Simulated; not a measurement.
**Mg2Si, first-principles data**

Mg2Si (fluorite or antifluorite type, space group No. 225), a = b = c = 6.3649 Å, α = β = γ = 90.00°; the cell used has 3 atoms.

Space group Fm-3m (No. 225), fluorite or antifluorite type; conventional cell a = 6.3649 Å, b = 6.3649 Å, c = 6.3649 Å, α = 90.00°, β = 90.00°, γ = 90.00°.

Method: plane-wave PAW PBE. Geometry: relaxed at this level of theory. Other levels are named where they apply.

### Cell and energy

```json
{
  "volume_per_atom": "21.49 Å³",
  "density": "1.98 g/cm³",
  "Formation energy from the elements (no fitted shifts)": "-0.16 eV/atom"
}
```

### Electronic structure

```json
{
  "band_gap": "0.22 eV (indirect)",
  "valence_band_maximum": "at Γ",
  "conduction_band_minimum": "at X (3 equivalent valleys)",
  "smallest_direct_gap_on_the_standard_path": "1.84 eV",
  "electron_effective_mass": "0.19, 0.19, 0.58 mₑ (principal values)",
  "Weight of the conduction-edge state by species (Voronoi cells)": "Mg 75 %, Si 25 %",
  "Hole effective mass, band 1 of 3 at the edge": "0.35 along [100], 8.3 along [110], 0.96 along [111] (mₑ)",
  "Hole effective mass, band 2 of 3 at the edge": "0.35 along [100], 0.35 along [110], 0.96 along [111] (mₑ)",
  "Hole effective mass, band 3 of 3 at the edge": "0.14 along [100], 0.10 along [110], 0.094 along [111] (mₑ)",
  "Weight of the valence-edge state by species (Voronoi cells)": "Si 70 %, Mg 30 %"
}
```

### Mechanics

```json
{
  "Bulk modulus (Birch–Murnaghan fit)": "54.1 GPa",
  "Pressure derivative B′": "4.0"
}
```

Measured values beside these (the calculation is for a static lattice, so differences also hold thermal and zero-point effects unless the basis says static lattice):

| quantity | measured | PBE | basis and source |
|---|---|---|---|
| gap (eV) | 0.77 | 0.22 | indirect, Γ–X; temperature not stated; as given in Byungki Ryu, Sungjin Park, Eun-Ae Choi et al., Journal of the Korean Physical Society (2019), arXiv:1905.06140 |
| B₀ (GPa) | 55.0 | 54.1 | temperature not stated; sources disagree; as given in M. Råsander, M. A. Moram, The Journal of Chemical Physics (2015), arXiv:1505.02379 |
| ΔH_f (eV/atom) | -0.27 | -0.16 | room temperature; 298 K; as given in Amanda Wang, Ryan Kingsbury, Matthew McDermott et al., Scientific Reports (2021), doi:10.1038/s41598-021-94550-5 |

Symmetry was held in the PBE relaxation. The references are the lowest solids computed at this level, not always the standard phases.

Potentials: the later of the program's two PAW sets.
